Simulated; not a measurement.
# BH4+ (singlet): PBE, r2SCAN, PBE0, B3LYP, wB97X-V over a scan of the distance B1–H3, aug-cc-pVDZ, part 2 of 3

Gaussian basis; aug-cc-pVDZ, all electrons in the functionals.

## Step 16: PBE0, 1.346 Å

Input file in.yaml:

```yaml
crystal:
  periodic: [false, false, false]
  atoms:
    - {symbol: B, position_ang: [0.000163, 0.006478, -0.006564]}
    - {symbol: H, position_ang: [-0.015420, 0.867905, 0.843268]}
    - {symbol: H, position_ang: [-0.023554, -0.938888, 0.951265]}
    - {symbol: H, position_ang: [0.021486, 0.856445, -0.867735]}
    - {symbol: H, position_ang: [0.015746, -0.854948, -0.856396]}
basis:
  gaussian: {orbitals: aug-cc-pVDZ}
total_charge: 1
hamiltonian: {xc: {name: PBE0}}
output: {orbitals: {seedname: orbitals}}
```

Started as:

```sh
$ dft run in.yaml --threads 1 --pin off --events-out ev --progress --plain --max-ram 2624MiB --backend cpu
```

The program printed (excerpt; [...] marks lines left out):

```text
Functional definition: PBE0
  name "PBE0"
  cite "Adamo & Barone, J. Chem. Phys. 110, 6158 (1999) doi:10.1063/1.478522"
  cite "Perdew, Burke & Ernzerhof, Phys. Rev. Lett. 77, 3865 (1996) doi:10.1103/PhysRevLett.77.3865"
  parent pbe
[...]
469 factors; their error is unknown
[...]
mean field -727.85372660 eV, -26.7481310957 hartree, gradient 5.9e-6 eV, S^2 0.000000; 0 other end points of the search recorded, 0 dependent functions left out
reference -727.85374429 eV, -26.7481317458 hartree; 4, 4 occupied and 55, 55 virtual orbitals, 469 factors
Total energy: -727.85374429 eV, -26.7481317458 hartree
```

It took 0.46 s on 1 thread of AMD EPYC 7R13, shared host.

From 1.210 Å: +13.8 kJ/mol.

## Step 17: PBE0, 1.634 Å

Input file in.yaml:

```yaml
crystal:
  periodic: [false, false, false]
  atoms:
    - {symbol: B, position_ang: [0.000507, 0.020215, -0.020481]}
    - {symbol: H, position_ang: [-0.015076, 0.881641, 0.829352]}
    - {symbol: H, position_ang: [-0.028284, -1.127430, 1.142291]}
    - {symbol: H, position_ang: [0.021830, 0.870181, -0.881652]}
    - {symbol: H, position_ang: [0.016090, -0.841212, -0.870314]}
basis:
  gaussian: {orbitals: aug-cc-pVDZ}
total_charge: 1
magnetization: {spin_polarized: true, initial_magnetization: 0}
hamiltonian: {xc: {name: PBE0}}
output: {forces: true, orbitals: {seedname: orbitals}}
```

Same command.

The program printed (excerpt; [...] marks lines left out):

```text
Functional definition: PBE0
  name "PBE0"
  cite "Adamo & Barone, J. Chem. Phys. 110, 6158 (1999) doi:10.1063/1.478522"
  cite "Perdew, Burke & Ernzerhof, Phys. Rev. Lett. 77, 3865 (1996) doi:10.1103/PhysRevLett.77.3865"
  parent pbe
[...]
469 factors; their error is unknown
[...]
mean field -726.99262433 eV, -26.7164861707 hartree, gradient 2.4e-6 eV, S^2 0.000000; 0 other end points of the search recorded, 0 dependent functions left out
[...]
Atom 1 at    -0.015076     0.881641     0.829352 Å, force    -0.006921    -0.028898     0.316270 eV/Å
Atom 2 at    -0.028284    -1.127430     1.142291 Å, force     0.061192     2.439211    -2.471364 eV/Å
Atom 3 at     0.021830     0.870181    -0.881652 Å, force     0.009055     0.360928    -0.365686 eV/Å
Atom 4 at     0.016090    -0.841212    -0.870314 Å, force    -0.001729    -0.315929     0.033102 eV/Å
Dipole moment:    -0.002730    -0.108805     0.110239 e Å
```

Wall time 0.78 s (1 thread of AMD EPYC 7R13, shared host).

From the report: ⟨S²⟩ of the determinant 0.000 (pure singlet: 0.00).

From 1.210 Å: +96.8 kJ/mol.

## Step 18: PBE0, 2.254 Å

Input file in.yaml:

```yaml
crystal:
  periodic: [false, false, false]
  atoms:
    - {symbol: B, position_ang: [0.001249, 0.049786, -0.050442]}
    - {symbol: H, position_ang: [-0.014334, 0.911212, 0.799391]}
    - {symbol: H, position_ang: [-0.038466, -1.533317, 1.553529]}
    - {symbol: H, position_ang: [0.022572, 0.899753, -0.911613]}
    - {symbol: H, position_ang: [0.016832, -0.811640, -0.900275]}
basis:
  gaussian: {orbitals: aug-cc-pVDZ}
total_charge: 1
magnetization: {spin_polarized: true, initial_magnetization: 0}
hamiltonian: {xc: {name: PBE0}}
output: {forces: true, orbitals: {seedname: orbitals}}
```

Launched as before.

The program printed (excerpt; [...] marks lines left out):

```text
Functional definition: PBE0
  name "PBE0"
  cite "Adamo & Barone, J. Chem. Phys. 110, 6158 (1999) doi:10.1063/1.478522"
  cite "Perdew, Burke & Ernzerhof, Phys. Rev. Lett. 77, 3865 (1996) doi:10.1103/PhysRevLett.77.3865"
  parent pbe
[...]
469 factors; their error is unknown
[...]
mean field -725.19153384 eV, -26.6502973163 hartree, gradient 1.8e-5 eV, S^2 0.414121; 2 other end points of the search recorded, 0 dependent functions left out
[...]
Atom 1 at    -0.014334     0.911212     0.799391 Å, force    -0.009368    -0.318433     0.386528 eV/Å
Atom 2 at    -0.038466    -1.533317     1.553529 Å, force     0.029297     1.167821    -1.183215 eV/Å
Atom 3 at     0.022572     0.899753    -0.911613 Å, force     0.022791     0.908491    -0.920467 eV/Å
Atom 4 at     0.016832    -0.811640    -0.900275 Å, force    -0.008212    -0.382340     0.323482 eV/Å
Dipole moment:    -0.005824    -0.232142     0.235202 e Å
```

It took 1.7 s on 1 thread of AMD EPYC 7R13, shared host.

From the report: ⟨S²⟩ of the determinant 0.414 (pure singlet: 0.00).

From 1.210 Å: +270.6 kJ/mol.

The fields below are evaluated on a grid from the run's orbitals.

Frontier orbitals at PBE0/aug-cc-pVDZ (alpha spin), with the share of their density that lies nearest to each atom:

| orbital | energy (eV) | lies on |
| --- | --- | --- |
| HOMO | -16.69 | H3 65 %; H4 14 %; B1 14 % |
| LUMO | -12.28 | H3, H4 about 31 % each; B1 15 %; H2, H5 about 11 % each |

ELF in a plane through or near 5 of the atoms.

Ten even steps from '0' (0.00) to '9' (1.00):
```
0000000000000000000000000000
0000000000000000000000000000
0000000000000000000000000000
0000000000000121000000000000
0000000000015998720000000000
0000000000148999950000000000
0000002321159999960000000000
0000079985269999854430000000
0000399999568978889994000000
0001699999777264899997100000
0000699999777161899997100000
0000499999568878889994000000
0000069985269999844430000000
0000001321159999950000000000
0000000000149999950000000000
0000000000015999720000000000
0000000000000121000000000000
0000000000000000000000000000
0000000000000000000000000000
0000000000000000000000000000
```
The map spans 9.3 Å across and 7.6 Å up, centred on the molecule. Atoms in the plane (x, y in Å): B1 (0.2, 0.0), H2 (0.2, -1.2), H3 (-2.0, 0.0), H4 (1.4, 0.0), H5 (0.2, 1.2).

On the surface of density 0.002 e/bohr³ the electrostatic potential runs from 6.18 to 8.74 V.

The spin density lies nearest to H3 48 %; H4 23 % (beta excess); B1 14 % (beta excess); H2, H5 about 7 % each (beta excess).

## Step 19: PBE0, 3.207 Å

Input file in.yaml:

```yaml
crystal:
  periodic: [false, false, false]
  atoms:
    - {symbol: B, position_ang: [0.002389, 0.095239, -0.096495]}
    - {symbol: H, position_ang: [-0.013194, 0.956665, 0.753338]}
    - {symbol: H, position_ang: [-0.054118, -2.157206, 2.185642]}
    - {symbol: H, position_ang: [0.023712, 0.945206, -0.957666]}
    - {symbol: H, position_ang: [0.017972, -0.766187, -0.946328]}
basis:
  gaussian: {orbitals: aug-cc-pVDZ}
total_charge: 1
magnetization: {spin_polarized: true, initial_magnetization: 0}
hamiltonian: {xc: {name: PBE0}}
output: {orbitals: {seedname: orbitals}}
```

The command is unchanged.

The program printed (excerpt; [...] marks lines left out):

```text
Functional definition: PBE0
  name "PBE0"
  cite "Adamo & Barone, J. Chem. Phys. 110, 6158 (1999) doi:10.1063/1.478522"
  cite "Perdew, Burke & Ernzerhof, Phys. Rev. Lett. 77, 3865 (1996) doi:10.1103/PhysRevLett.77.3865"
  parent pbe
[...]
469 factors; their error is unknown
[...]
mean field -724.46119531 eV, -26.6234578702 hartree, gradient 1.6e-5 eV, S^2 0.751517; 3 other end points of the search recorded, 0 dependent functions left out
reference -724.46122584 eV, -26.6234589921 hartree; 4, 4 occupied and 55, 55 virtual orbitals, 469 factors
Total energy: -724.46122584 eV, -26.6234589921 hartree
```

Wall time 2.4 s (1 thread of AMD EPYC 7R13, shared host).

From the report: ⟨S²⟩ of the determinant 0.752 (pure singlet: 0.00). The determinant of PBE0 (⟨S²⟩ 0.75) is far from a pure spin state, so its energy mixes those of several spin states; that is harmless only where they are near-degenerate.

From 1.210 Å: +341.1 kJ/mol.

## Step 20: B3LYP, 1.091 Å

Input file in.yaml:

```yaml
crystal:
  periodic: [false, false, false]
  atoms:
    - {symbol: B, position_ang: [-0.000143, -0.005684, 0.005759]}
    - {symbol: H, position_ang: [-0.015726, 0.855741, 0.855593]}
    - {symbol: H, position_ang: [-0.019366, -0.771952, 0.782126]}
    - {symbol: H, position_ang: [0.021180, 0.844284, -0.855411]}
    - {symbol: H, position_ang: [0.015440, -0.867109, -0.844075]}
basis:
  gaussian: {orbitals: aug-cc-pVDZ}
total_charge: 1
hamiltonian: {xc: {name: B3LYP}}
```

The command is unchanged.

The program printed (excerpt; [...] marks lines left out):

```text
Functional definition: B3LYP
  name "B3LYP"
  cite "Stephens, Devlin, Chabalowski & Frisch, J. Phys. Chem. 98, 11623 (1994) doi:10.1021/j100096a001"
  cite "Becke, Phys. Rev. A 38, 3098 (1988) doi:10.1103/PhysRevA.38.3098"
  cite "Lee, Yang & Parr, Phys. Rev. B 37, 785 (1988) doi:10.1103/PhysRevB.37.785"
  cite "Vosko, Wilk & Nusair, Can. J. Phys. 58, 1200 (1980) doi:10.1139/p80-159"
[...]
469 factors; their error is unknown
[...]
mean field -729.20884464 eV, -26.7979307650 hartree, gradient 7.3e-5 eV, S^2 0.000000; 0 other end points of the search recorded, 0 dependent functions left out
reference -729.20907403 eV, -26.7979391948 hartree; 4, 4 occupied and 55, 55 virtual orbitals, 469 factors
Total energy: -729.20907403 eV, -26.7979391948 hartree
```

Wall time 0.58 s (1 thread of AMD EPYC 7R13, shared host).

## Step 21: B3LYP, 1.210 Å

Input file in.yaml:

```yaml
crystal:
  periodic: [false, false, false]
  atoms:
    - {symbol: B, position_ang: [0.000000, 0.000000, 0.000000]}
    - {symbol: H, position_ang: [-0.015583, 0.861426, 0.849833]}
    - {symbol: H, position_ang: [-0.021323, -0.849967, 0.861171]}
    - {symbol: H, position_ang: [0.021323, 0.849967, -0.861171]}
    - {symbol: H, position_ang: [0.015583, -0.861426, -0.849833]}
basis:
  gaussian: {orbitals: aug-cc-pVDZ}
total_charge: 1
hamiltonian: {xc: {name: B3LYP}}
```

Launched as before.

The program printed (excerpt; [...] marks lines left out):

```text
Functional definition: B3LYP
  name "B3LYP"
  cite "Stephens, Devlin, Chabalowski & Frisch, J. Phys. Chem. 98, 11623 (1994) doi:10.1021/j100096a001"
  cite "Becke, Phys. Rev. A 38, 3098 (1988) doi:10.1103/PhysRevA.38.3098"
  cite "Lee, Yang & Parr, Phys. Rev. B 37, 785 (1988) doi:10.1103/PhysRevB.37.785"
  cite "Vosko, Wilk & Nusair, Can. J. Phys. 58, 1200 (1980) doi:10.1139/p80-159"
[...]
469 factors; their error is unknown
[...]
mean field -729.42350057 eV, -26.8058192249 hartree, gradient 1.4e-5 eV, S^2 0.000000; 0 other end points of the search recorded, 0 dependent functions left out
reference -729.42370820 eV, -26.8058268554 hartree; 4, 4 occupied and 55, 55 virtual orbitals, 469 factors
Total energy: -729.42370820 eV, -26.8058268554 hartree
```

Run time: 0.94 s. Hardware: 1 thread of AMD EPYC 7R13, shared host.

## Step 22: B3LYP, 1.346 Å

Input file in.yaml:

```yaml
crystal:
  periodic: [false, false, false]
  atoms:
    - {symbol: B, position_ang: [0.000163, 0.006478, -0.006564]}
    - {symbol: H, position_ang: [-0.015420, 0.867905, 0.843268]}
    - {symbol: H, position_ang: [-0.023554, -0.938888, 0.951265]}
    - {symbol: H, position_ang: [0.021486, 0.856445, -0.867735]}
    - {symbol: H, position_ang: [0.015746, -0.854948, -0.856396]}
basis:
  gaussian: {orbitals: aug-cc-pVDZ}
total_charge: 1
hamiltonian: {xc: {name: B3LYP}}
```

The command is unchanged.

The program printed (excerpt; [...] marks lines left out):

```text
Functional definition: B3LYP
  name "B3LYP"
  cite "Stephens, Devlin, Chabalowski & Frisch, J. Phys. Chem. 98, 11623 (1994) doi:10.1021/j100096a001"
  cite "Becke, Phys. Rev. A 38, 3098 (1988) doi:10.1103/PhysRevA.38.3098"
  cite "Lee, Yang & Parr, Phys. Rev. B 37, 785 (1988) doi:10.1103/PhysRevB.37.785"
  cite "Vosko, Wilk & Nusair, Can. J. Phys. 58, 1200 (1980) doi:10.1139/p80-159"
[...]
469 factors; their error is unknown
[...]
mean field -729.28364240 eV, -26.8006795319 hartree, gradient 1.1e-5 eV, S^2 0.000000; 0 other end points of the search recorded, 0 dependent functions left out
reference -729.28383802 eV, -26.8006867207 hartree; 4, 4 occupied and 55, 55 virtual orbitals, 469 factors
Total energy: -729.28383802 eV, -26.8006867207 hartree
```

Wall time 0.51 s (1 thread of AMD EPYC 7R13, shared host).

From 1.210 Å: +13.5 kJ/mol.

## Step 23: B3LYP, 1.634 Å

Input file in.yaml:

```yaml
crystal:
  periodic: [false, false, false]
  atoms:
    - {symbol: B, position_ang: [0.000507, 0.020215, -0.020481]}
    - {symbol: H, position_ang: [-0.015076, 0.881641, 0.829352]}
    - {symbol: H, position_ang: [-0.028284, -1.127430, 1.142291]}
    - {symbol: H, position_ang: [0.021830, 0.870181, -0.881652]}
    - {symbol: H, position_ang: [0.016090, -0.841212, -0.870314]}
basis:
  gaussian: {orbitals: aug-cc-pVDZ}
total_charge: 1
magnetization: {spin_polarized: true, initial_magnetization: 0}
hamiltonian: {xc: {name: B3LYP}}
```

Same command.

The program printed (excerpt; [...] marks lines left out):

```text
Functional definition: B3LYP
  name "B3LYP"
  cite "Stephens, Devlin, Chabalowski & Frisch, J. Phys. Chem. 98, 11623 (1994) doi:10.1021/j100096a001"
  cite "Becke, Phys. Rev. A 38, 3098 (1988) doi:10.1103/PhysRevA.38.3098"
  cite "Lee, Yang & Parr, Phys. Rev. B 37, 785 (1988) doi:10.1103/PhysRevB.37.785"
  cite "Vosko, Wilk & Nusair, Can. J. Phys. 58, 1200 (1980) doi:10.1139/p80-159"
[...]
469 factors; their error is unknown
[...]
mean field -728.44869921 eV, -26.7699959355 hartree, gradient 1.2e-5 eV, S^2 0.000000; 0 other end points of the search recorded, 0 dependent functions left out
reference -728.44889388 eV, -26.7700030896 hartree; 4, 4 occupied and 55, 55 virtual orbitals, 469 factors
Total energy: -728.44889388 eV, -26.7700030896 hartree
```

Run time: 0.86 s. Hardware: 1 thread of AMD EPYC 7R13, shared host.

From the report: ⟨S²⟩ of the determinant 0.000 (pure singlet: 0.00).

From 1.210 Å: +94.1 kJ/mol.

## Step 24: B3LYP, 2.254 Å

Input file in.yaml:

```yaml
crystal:
  periodic: [false, false, false]
  atoms:
    - {symbol: B, position_ang: [0.001249, 0.049786, -0.050442]}
    - {symbol: H, position_ang: [-0.014334, 0.911212, 0.799391]}
    - {symbol: H, position_ang: [-0.038466, -1.533317, 1.553529]}
    - {symbol: H, position_ang: [0.022572, 0.899753, -0.911613]}
    - {symbol: H, position_ang: [0.016832, -0.811640, -0.900275]}
basis:
  gaussian: {orbitals: aug-cc-pVDZ}
total_charge: 1
magnetization: {spin_polarized: true, initial_magnetization: 0}
hamiltonian: {xc: {name: B3LYP}}
```

Launched as before.

The program printed (excerpt; [...] marks lines left out):

```text
Functional definition: B3LYP
  name "B3LYP"
  cite "Stephens, Devlin, Chabalowski & Frisch, J. Phys. Chem. 98, 11623 (1994) doi:10.1021/j100096a001"
  cite "Becke, Phys. Rev. A 38, 3098 (1988) doi:10.1103/PhysRevA.38.3098"
  cite "Lee, Yang & Parr, Phys. Rev. B 37, 785 (1988) doi:10.1103/PhysRevB.37.785"
  cite "Vosko, Wilk & Nusair, Can. J. Phys. 58, 1200 (1980) doi:10.1139/p80-159"
[...]
469 factors; their error is unknown
[...]
mean field -726.70180641 eV, -26.7057988093 hartree, gradient 3.2e-5 eV, S^2 0.341875; 2 other end points of the search recorded, 0 dependent functions left out
reference -726.70201883 eV, -26.7058066157 hartree; 4, 4 occupied and 55, 55 virtual orbitals, 469 factors
Total energy: -726.70201883 eV, -26.7058066157 hartree
```

Run time: 2.6 s. Hardware: 1 thread of AMD EPYC 7R13, shared host.

From the report: ⟨S²⟩ of the determinant 0.342 (pure singlet: 0.00).

From 1.210 Å: +262.6 kJ/mol.

## Step 25: B3LYP, 3.207 Å

Input file in.yaml:

```yaml
crystal:
  periodic: [false, false, false]
  atoms:
    - {symbol: B, position_ang: [0.002389, 0.095239, -0.096495]}
    - {symbol: H, position_ang: [-0.013194, 0.956665, 0.753338]}
    - {symbol: H, position_ang: [-0.054118, -2.157206, 2.185642]}
    - {symbol: H, position_ang: [0.023712, 0.945206, -0.957666]}
    - {symbol: H, position_ang: [0.017972, -0.766187, -0.946328]}
basis:
  gaussian: {orbitals: aug-cc-pVDZ}
total_charge: 1
magnetization: {spin_polarized: true, initial_magnetization: 0}
hamiltonian: {xc: {name: B3LYP}}
```

The command is unchanged.

The program printed (excerpt; [...] marks lines left out):

```text
Functional definition: B3LYP
  name "B3LYP"
  cite "Stephens, Devlin, Chabalowski & Frisch, J. Phys. Chem. 98, 11623 (1994) doi:10.1021/j100096a001"
  cite "Becke, Phys. Rev. A 38, 3098 (1988) doi:10.1103/PhysRevA.38.3098"
  cite "Lee, Yang & Parr, Phys. Rev. B 37, 785 (1988) doi:10.1103/PhysRevB.37.785"
  cite "Vosko, Wilk & Nusair, Can. J. Phys. 58, 1200 (1980) doi:10.1139/p80-159"
[...]
469 factors; their error is unknown
[...]
mean field -725.96196044 eV, -26.6786099716 hartree, gradient 1.9e-5 eV, S^2 0.708623; 2 other end points of the search recorded, 0 dependent functions left out
reference -725.96220009 eV, -26.6786187785 hartree; 4, 4 occupied and 55, 55 virtual orbitals, 469 factors
Total energy: -725.96220009 eV, -26.6786187785 hartree
```

Run time: 2 s. Hardware: 1 thread of AMD EPYC 7R13, shared host.

From the report: ⟨S²⟩ of the determinant 0.709 (pure singlet: 0.00). The determinant of B3LYP (⟨S²⟩ 0.71) is far from a pure spin state, so its energy mixes those of several spin states; that is harmless only where they are near-degenerate.

From 1.210 Å: +334.0 kJ/mol.

## Step 26: wB97X-V, 1.091 Å

Input file in.yaml:

```yaml
crystal:
  periodic: [false, false, false]
  atoms:
    - {symbol: B, position_ang: [-0.000143, -0.005684, 0.005759]}
    - {symbol: H, position_ang: [-0.015726, 0.855741, 0.855593]}
    - {symbol: H, position_ang: [-0.019366, -0.771952, 0.782126]}
    - {symbol: H, position_ang: [0.021180, 0.844284, -0.855411]}
    - {symbol: H, position_ang: [0.015440, -0.867109, -0.844075]}
basis:
  gaussian: {orbitals: aug-cc-pVDZ}
total_charge: 1
hamiltonian: {xc: {name: wB97X-V}}
```

The command is unchanged.

The program printed (excerpt; [...] marks lines left out):

```text
Functional definition: wB97X-V
  name "wB97X-V"
  cite "Mardirossian & Head-Gordon, Phys. Chem. Chem. Phys. 16, 9904 (2014) doi:10.1039/C3CP54374A"
  cite "Becke, J. Chem. Phys. 107, 8554 (1997) doi:10.1063/1.475007"
  cite "Vydrov & Van Voorhis, J. Chem. Phys. 133, 244103 (2010) doi:10.1063/1.3521275"
[...]
      + integral(e_c_pw_opposite_spin*poly(b97_u_opposite, cos0, cos1)) + vv10(b, c)
469 factors; their error is unknown
275 factors; integrals over basis functions are off by at most 1.1e-6 eV
[...]
mean field -728.66065850 eV, -26.7777852960 hartree, gradient 4.0e-5 eV, S^2 0.000000; 0 other end points of the search recorded, 0 dependent functions left out
reference -728.66065710 eV, -26.7777852445 hartree; 4, 4 occupied and 55, 55 virtual orbitals, 469 factors
Total energy: -728.66065710 eV, -26.7777852445 hartree
```

It took 1.6 s on 1 thread of AMD EPYC 7R13, shared host.

## Step 27: wB97X-V, 1.210 Å

Input file in.yaml:

```yaml
crystal:
  periodic: [false, false, false]
  atoms:
    - {symbol: B, position_ang: [0.000000, 0.000000, 0.000000]}
    - {symbol: H, position_ang: [-0.015583, 0.861426, 0.849833]}
    - {symbol: H, position_ang: [-0.021323, -0.849967, 0.861171]}
    - {symbol: H, position_ang: [0.021323, 0.849967, -0.861171]}
    - {symbol: H, position_ang: [0.015583, -0.861426, -0.849833]}
basis:
  gaussian: {orbitals: aug-cc-pVDZ}
total_charge: 1
hamiltonian: {xc: {name: wB97X-V}}
```

Launched as before.

The program printed (excerpt; [...] marks lines left out):

```text
Functional definition: wB97X-V
  name "wB97X-V"
  cite "Mardirossian & Head-Gordon, Phys. Chem. Chem. Phys. 16, 9904 (2014) doi:10.1039/C3CP54374A"
  cite "Becke, J. Chem. Phys. 107, 8554 (1997) doi:10.1063/1.475007"
  cite "Vydrov & Van Voorhis, J. Chem. Phys. 133, 244103 (2010) doi:10.1063/1.3521275"
[...]
      + integral(e_c_pw_opposite_spin*poly(b97_u_opposite, cos0, cos1)) + vv10(b, c)
469 factors; their error is unknown
276 factors; integrals over basis functions are off by at most 1.1e-6 eV
[...]
mean field -728.87747928 eV, -26.7857533125 hartree, gradient 7.5e-6 eV, S^2 0.000000; 0 other end points of the search recorded, 0 dependent functions left out
reference -728.87747809 eV, -26.7857532690 hartree; 4, 4 occupied and 55, 55 virtual orbitals, 469 factors
Total energy: -728.87747809 eV, -26.7857532690 hartree
```

Run time: 1.5 s. Hardware: 1 thread of AMD EPYC 7R13, shared host.

## Step 28: wB97X-V, 1.346 Å

Input file in.yaml:

```yaml
crystal:
  periodic: [false, false, false]
  atoms:
    - {symbol: B, position_ang: [0.000163, 0.006478, -0.006564]}
    - {symbol: H, position_ang: [-0.015420, 0.867905, 0.843268]}
    - {symbol: H, position_ang: [-0.023554, -0.938888, 0.951265]}
    - {symbol: H, position_ang: [0.021486, 0.856445, -0.867735]}
    - {symbol: H, position_ang: [0.015746, -0.854948, -0.856396]}
basis:
  gaussian: {orbitals: aug-cc-pVDZ}
total_charge: 1
hamiltonian: {xc: {name: wB97X-V}}
```

Same command.

The program printed (excerpt; [...] marks lines left out):

```text
Functional definition: wB97X-V
  name "wB97X-V"
  cite "Mardirossian & Head-Gordon, Phys. Chem. Chem. Phys. 16, 9904 (2014) doi:10.1039/C3CP54374A"
  cite "Becke, J. Chem. Phys. 107, 8554 (1997) doi:10.1063/1.475007"
  cite "Vydrov & Van Voorhis, J. Chem. Phys. 133, 244103 (2010) doi:10.1063/1.3521275"
[...]
      + integral(e_c_pw_opposite_spin*poly(b97_u_opposite, cos0, cos1)) + vv10(b, c)
469 factors; their error is unknown
276 factors; integrals over basis functions are off by at most 1.3e-6 eV
[...]
mean field -728.72642904 eV, -26.7802023189 hartree, gradient 5.6e-5 eV, S^2 0.000000; 0 other end points of the search recorded, 0 dependent functions left out
reference -728.72642791 eV, -26.7802022772 hartree; 4, 4 occupied and 55, 55 virtual orbitals, 469 factors
Total energy: -728.72642791 eV, -26.7802022772 hartree
```

It took 2 s on 1 thread of AMD EPYC 7R13, shared host.

From 1.210 Å: +14.6 kJ/mol.

(Continued in part 3 of 3.)
